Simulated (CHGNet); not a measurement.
## Rock-salt YN

Method: the machine-learned potential CHGNet 0.3.0 (trained on PBE and PBE+U data).

Cell (relaxed at this level):

```yaml
crystal:
  lattice:
    - [0.00000, 2.46095, 2.46095]
    - [2.46095, 0.00000, 2.46095]
    - [2.46095, 2.46095, 0.00000]
  atoms:
    - { symbol: Y, position: [0.00000, 0.00000, 0.00000] }
    - { symbol: N, position: [0.50000, 0.50000, 0.50000] }
```

| Item | Value |
|---|---|
| lattice constant a | 4.922 Å |
| equilibrium volume per atom | 14.90 Å³/atom |

Measured, for comparison: lattice constant a 4.877 Å, equilibrium volume per atom 14.5 Å³/atom (temperature not stated, no zero-point or thermal correction; as tabulated in Soto et al. (2007), arXiv:cond-mat/0703568). Computed (rounded) less measured: lattice constant a +0.9 %, equilibrium volume per atom +2.8 %.

A machine-learned potential is trained on density-functional data: it inherits that level's misses and adds fitting errors of its own.
